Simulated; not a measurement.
# BPN (doublet): from Hartree-Fock to the top rungs at distance B1–N2 = 4.509 Å, cc-pVDZ

How much of the correlation energy of BPN (doublet) does each wave-function method recover here?

Program: an electronic-structure code, Gaussian basis. Level of theory: cc-pVDZ, core rule «outside noble gas», up to 7 orbitals frozen. These are calculated values, not measurements.

To be run: UHF; CCSD(T) on ROHF; CCSD(T) on UHF; BCCD(T) on ROHF; CISD; CCSDT(Q) on ROHF; CCSDT(Q) on UHF; CASSCF and MRCISD+Q, 3 electrons in 3 orbitals; CASSCF and NEVPT2, 3 electrons in 3 orbitals; CASSCF and NEVPT2, 9 electrons in 10 orbitals.

24 further runs of the same task are left out: 7 for a known fault of the program, 1 for a mislabelled method, 11 that didn't finish, 5 set aside as unsound or not needed.

### Step 1. What is computed

The geometry derives from a PBE0/def2-TZVP stationary point (not a proven minimum). One bond is set to the value named and the two fragments are kept rigid.

3 atoms, charge 0, spin multiplicity 2.

Atoms are counted from 1 here; the program's logs count them from 0.

Bond lengths: N2–P3 1.543 Å.

In the tables R marks a restricted open-shell determinant and U an unrestricted one; 'pair' is the active space of 3 electrons in 3 orbitals; 'valence' is the active space of 9 electrons in 10 orbitals; energies count from the table's Hartree-Fock row.

### Step 2. UHF

in.yaml reads:

```yaml
crystal:
  periodic: [false, false, false]
  atoms:
    - {symbol: B, position_ang: [0.000000, -0.425171, 3.480174]}
    - {symbol: N, position_ang: [0.000000, 0.287237, -0.972191]}
    - {symbol: P, position_ang: [0.000000, 0.137935, -2.507983]}
basis:
  gaussian: {orbitals: cc-pVDZ}
magnetization: {spin_polarized: true, initial_magnetization: 1}
hamiltonian: {xc: hf}
output: {orbitals: {seedname: orbitals}}
```

Command:

```
$ dft run in.yaml --threads 1 --pin off --events-out ev --progress --plain --max-ram 2393MiB
```

What it wrote:

```text
Functional definition: HF
  name "HF"
  cite "Fock, Z. Phys. 61, 126 (1930) doi:10.1007/BF01340294"
  parent pbe
  exchange = exact_x
  correlation = 0
463 factors; integrals over basis functions are off by at most 7.3e-4 eV
mean field evaluation 1: about -11409.9883 eV, gradient 2.7e1 eV
mean field evaluation 2: about -11410.0401 eV, gradient 2.7e1 eV
mean field evaluation 4: about -11413.1588 eV, gradient 1.0e1 eV
mean field evaluation 8: about -11419.6796 eV, gradient 1.2e0 eV
mean field evaluation 16: about -11420.2073 eV, gradient 1.6e0 eV
mean field evaluation 32: about -11420.2917 eV, gradient 8.5e-6 eV
mean field evaluation 64: about -11420.2918 eV, gradient 4.0e-3 eV
mean field evaluation 96: about -11420.2913 eV, gradient 1.3e-1 eV
mean field evaluation 128: about -11420.2524 eV, gradient 1.2e-1 eV
mean field evaluation 160: about -11420.2908 eV, gradient 6.6e-2 eV
mean field evaluation 192: about -11420.2508 eV, gradient 3.8e-1 eV
mean field evaluation 224: about -11415.4275 eV, gradient 1.4e1 eV
mean field evaluation 256: about -11417.3060 eV, gradient 8.3e0 eV
mean field evaluation 288: about -11416.8877 eV, gradient 8.6e-1 eV
mean field evaluation 320: about -11416.5869 eV, gradient 7.0e-1 eV
mean field evaluation 352: about -11420.2915 eV, gradient 5.1e-3 eV
mean field evaluation 384: about -11419.7216 eV, gradient 5.2e-1 eV
mean field evaluation 416: about -11419.8327 eV, gradient 6.3e0 eV
mean field -11420.29176253 eV, -419.6879813214 hartree, gradient 4.5e-6 eV, S^2 1.701983; 7 other end points of the search recorded, 0 dependent functions left out
reference -11420.29176253 eV, -419.6879813214 hartree; 14, 13 occupied and 32, 33 virtual orbitals, 463 factors
Total energy: -11420.29176253 eV, -419.6879813214 hartree
```

Wall time 5.5 s (1 thread of Arm Neoverse N1, shared host).

From the report: ⟨S²⟩ of the determinant 1.702 (pure doublet: 0.75). The determinant is far from a pure spin state, so its energy mixes those of several spin states (harmless only where they are near-degenerate, as at dissociation).

### Step 3. CCSD(T) on ROHF

Edit in.yaml of step 2 so:

```diff
@@ -8,4 +8,4 @@
   gaussian: {orbitals: cc-pVDZ}
-magnetization: {spin_polarized: true, initial_magnetization: 1}
-hamiltonian: {xc: hf}
-output: {orbitals: {seedname: orbitals}}
+magnetization: {spin_polarized: false, initial_magnetization: 1}
+correlation: {method: ccsd_t, electrons: outside_noble_gas}
+output: {forces: true}
```

Same command.

What it wrote (excerpt; [...] marks lines left out):

```text
Functional definition: HF
  name "HF"
  cite "Fock, Z. Phys. 61, 126 (1930) doi:10.1007/BF01340294"
  parent pbe
[...]
463 factors; integrals over basis functions are off by at most 7.3e-4 eV
[...]
mean field -11419.60163723 eV, -419.6626196842 hartree, gradient 1.2e-10 eV, S^2 0.750000; 12 other end points of the search recorded, 0 dependent functions left out
[...]
determinant -11419.60163723 eV, -419.6626196842 hartree, with singles and doubles -11429.45458539 eV, -420.0247088506 hartree
determinant -11419.60145201 eV, -419.6626128776 hartree, with singles and doubles -11429.45441459 eV, -420.0247025738 hartree
determinant -11419.55822963 eV, -419.6610244844 hartree, with singles and doubles -11429.41679649 eV, -420.0233201340 hartree
determinant -11419.60163723 eV, -419.6626196842 hartree, with singles and doubles -11429.45409250 eV, -420.0246907372 hartree
[...]
unrestricted determinant -11420.29176253 eV, -419.6879813214 hartree, S^2 1.7020
7 core orbitals not correlated: weight in the atoms' cores, before any rotation towards them, 1.000 or more for the frozen orbitals, at most 0.000 for the correlated occupied ones
reference -11419.60163723 eV, -419.6626196842 hartree; 7, 6 occupied and 32, 33 virtual orbitals, 463 factors
second order -9.23706188 eV of doubles, -0.05991775 eV of singles
cycle   1  -9.85245243 eV  change    2.8e-6 eV  update   6.6e-6
[...]
cycle  15  -9.85245713 eV  change    1.3e-9 eV  update   1.0e-9
perturbative correction -0.49607386 eV, -0.0182303780 hartree
[...]
Total energy: -11429.95016822 eV, -420.0429211834 hartree
Atom 0 at     0.000000    -0.425171     3.480174 Å, force    -0.000000     0.005177    -0.030126 eV/Å
Atom 1 at     0.000000     0.287237    -0.972191 Å, force    -0.000000    -0.105824    -0.994528 eV/Å
Atom 2 at     0.000000     0.137935    -2.507983 Å, force    -0.000000     0.100647     1.024654 eV/Å
Dipole moment:     0.000000    -0.042485    -0.508729 e Å
```

Wall time 37 s (1 thread of Arm Neoverse N1, shared host).

From the report: correlation -10.3485 eV; T1 0.020; largest double amplitude 0.14.

### Step 4. CCSD(T) on UHF

Edit in.yaml of step 3 so:

```diff
@@ -8,3 +8,3 @@
   gaussian: {orbitals: cc-pVDZ}
-magnetization: {spin_polarized: false, initial_magnetization: 1}
+magnetization: {spin_polarized: true, initial_magnetization: 1}
 correlation: {method: ccsd_t, electrons: outside_noble_gas}
```

Launched as before.

What it wrote (excerpt; [...] marks lines left out):

```text
Functional definition: HF
  name "HF"
  cite "Fock, Z. Phys. 61, 126 (1930) doi:10.1007/BF01340294"
  parent pbe
[...]
463 factors; integrals over basis functions are off by at most 7.3e-4 eV
[...]
mean field -11420.29176253 eV, -419.6879813214 hartree, gradient 1.6e-7 eV, S^2 1.701983; 46 other end points of the search recorded, 0 dependent functions left out
determinant -11420.29176253 eV, -419.6879813214 hartree, with singles and doubles -11429.40534429 eV, -420.0228992734 hartree
determinant -11420.29167545 eV, -419.6879781211 hartree, with singles and doubles -11429.40534250 eV, -420.0228992076 hartree
determinant -11420.29155886 eV, -419.6879738364 hartree, with singles and doubles -11429.40517233 eV, -420.0228929542 hartree
determinant -11420.29147784 eV, -419.6879708589 hartree, with singles and doubles -11429.40517695 eV, -420.0228931238 hartree
[...]
7 core orbitals not correlated: weight in the atoms' cores, before any rotation towards them, 1.000 or more for the frozen orbitals, at most 0.000 for the correlated occupied ones
reference -11419.69315912 eV, -419.6659830517 hartree; 7, 6 occupied and 32, 33 virtual orbitals, 463 factors
second order -9.20991552 eV of doubles, -0.00000000 eV of singles
cycle   1  -9.76324785 eV  change   -1.0e-6 eV  update   7.0e-5
[...]
cycle   6  -9.76324789 eV  change   -2.1e-7 eV  update   8.0e-7
perturbative correction -0.49408168 eV, -0.0181571669 hartree
[...]
Total energy: -11429.95048870 eV, -420.0429329609 hartree
Atom 0 at     0.000000    -0.425171     3.480174 Å, force    -0.000000     0.005454    -0.029978 eV/Å
Atom 1 at     0.000000     0.287237    -0.972191 Å, force    -0.000000    -0.106941    -0.994333 eV/Å
Atom 2 at     0.000000     0.137935    -2.507983 Å, force    -0.000000     0.101487     1.024312 eV/Å
Dipole moment:     0.000000    -0.042018    -0.508730 e Å
```

Run time: 69 s. Hardware: 1 thread of Arm Neoverse N1, shared host.

From the report: ⟨S²⟩ of the determinant 0.758 (pure doublet: 0.75); correlation -10.2573 eV; T1 0.018; largest double amplitude 0.14.

### Step 5. BCCD(T) on ROHF

Edit in.yaml of step 4 so:

```diff
@@ -8,4 +8,3 @@
   gaussian: {orbitals: cc-pVDZ}
-magnetization: {spin_polarized: true, initial_magnetization: 1}
-correlation: {method: ccsd_t, electrons: outside_noble_gas}
-output: {forces: true}
+magnetization: {spin_polarized: false, initial_magnetization: 1}
+correlation: {method: bccd_t, electrons: outside_noble_gas}
```

Launched as before.

What it wrote (excerpt; [...] marks lines left out):

```text
Functional definition: HF
  name "HF"
  cite "Fock, Z. Phys. 61, 126 (1930) doi:10.1007/BF01340294"
  parent pbe
[...]
463 factors; integrals over basis functions are off by at most 7.3e-4 eV
[...]
mean field -11419.60163723 eV, -419.6626196842 hartree, gradient 1.2e-10 eV, S^2 0.750000; 12 other end points of the search recorded, 0 dependent functions left out
[...]
determinant -11419.60163723 eV, -419.6626196842 hartree, with singles and doubles -11429.45458539 eV, -420.0247088506 hartree
determinant -11419.60145201 eV, -419.6626128776 hartree, with singles and doubles -11429.45441459 eV, -420.0247025738 hartree
determinant -11419.55822963 eV, -419.6610244844 hartree, with singles and doubles -11429.41679649 eV, -420.0233201340 hartree
determinant -11419.60163723 eV, -419.6626196842 hartree, with singles and doubles -11429.45409250 eV, -420.0246907372 hartree
determinant -11419.60145201 eV, -419.6626128776 hartree, with singles and doubles -11429.45392045 eV, -420.0246844144 hartree
determinant -11419.55822963 eV, -419.6610244844 hartree, with singles and doubles -11429.41630455 eV, -420.0233020555 hartree
[...]
unrestricted determinant -11420.29176253 eV, -419.6879813214 hartree, S^2 1.7020
7 core orbitals not correlated: weight in the atoms' cores, before any rotation towards them, 1.000 or more for the frozen orbitals, at most 0.000 for the correlated occupied ones
reference -11419.60163723 eV, -419.6626196842 hartree; 7, 6 occupied and 32, 33 virtual orbitals, 463 factors
second order -9.23706188 eV of doubles, -0.05991775 eV of singles
cycle   1  -9.78679779 eV  change    6.6e-2 eV  update   1.1e-2
[...]
cycle   7  -9.80717715 eV  change    2.3e-6 eV  update   1.4e-5
perturbative correction -0.54271605 eV, -0.0199444470 hartree
Total energy: -11429.95153043 eV, -420.0429712440 hartree
```

It took 25 s on 1 thread of Arm Neoverse N1, shared host.

From the report: correlation -10.3499 eV; largest double amplitude 0.14.

### Step 6. CISD

Edit in.yaml of step 5 so:

```diff
@@ -9,2 +9,2 @@
 magnetization: {spin_polarized: false, initial_magnetization: 1}
-correlation: {method: bccd_t, electrons: outside_noble_gas}
+correlation: {active_space: {ras: {orbitals: [6, 1, 32], electrons: 13, max_holes: 2, max_particles: 2}, fixed_orbitals: true}}
```

Same command.

What it wrote (excerpt; [...] marks lines left out):

```text
Functional definition: HF
  name "HF"
  cite "Fock, Z. Phys. 61, 126 (1930) doi:10.1007/BF01340294"
  parent pbe
[...]
463 factors; integrals over basis functions are off by at most 7.3e-4 eV
[...]
mean field -11419.60163723 eV, -419.6626196842 hartree, gradient 1.2e-10 eV, S^2 0.750000; 11 other end points of the search recorded, 0 dependent functions left out
reference -11419.60163723 eV, -419.6626196842 hartree; 14, 13 occupied and 32, 33 virtual orbitals, 463 factors
state -11428.18752493 eV, -419.9781452376 hartree
Total energy: -11428.18752493 eV, -419.9781452376 hartree
```

Run time: 9 s. Hardware: 1 thread of Arm Neoverse N1, shared host.

From the report: 50,096 determinants.

[end of part 1 of 2]
